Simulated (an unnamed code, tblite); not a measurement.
How well does each level of theory give the band gap of 1T (CdI2-type) ZrSe2?

Reference value: 1.18 eV (measured, temperature not stated, not corrected to a static lattice, fundamental, indirect, sources range from 0.90 to 1.20; as tabulated in Rybak et al. (2022), arXiv:2210.12074).

```tsv
level (code)	value (eV)	cell (Å³/atom)	difference (eV)
GFN1-xTB (tblite)	0.00	24.43	-1.18
LDA+SOC (unnamed code)	0.02 (indirect)	25.14	-1.16
PBE+SOC (unnamed code)	0.11 (indirect)	25.14	-1.07
PBEsol+SOC (unnamed code)	0.05 (indirect)	25.14	-1.13
HSE06+SOC (unnamed code)	0.73 (indirect)	25.14	-0.45
```

Leaving aside GFN1-xTB, which can be fitted to such values or carry a doubt: Closest of these to the reference: HSE06+SOC (-0.45 eV). Farthest off: LDA+SOC (-1.16 eV), PBE+SOC (-1.07 eV), PBEsol+SOC (-1.13 eV). All 4 levels lie below the reference.

Density-functional values are differences of (generalised) Kohn–Sham levels of a static lattice; semilocal ones lie below quasiparticle gaps as a rule. Measured values hold zero-point and thermal shifts unless a correction is named. Levels without +SOC have no spin–orbit coupling; where heavier elements are present it shifts gaps, mostly down, and can invert bands. A gap of zero means that the bands touch or overlap; how far they overlap is not shown.  GFN1-xTB: the method was fitted mainly to molecules. GFN1-xTB: this level closes the gap of the solid. Values are at the measured cell (atoms relaxed with PBEsol); GFN1-xTB at the level's own equilibrium cell. Cutoffs and k meshes differ between the levels. The unnamed code's density-functional and Hartree–Fock values are scalar-relativistic unless marked +SOC, with PAW data made under PBE.

Differences are worked out from the printed values.

The unnamed code is a first-principles code.
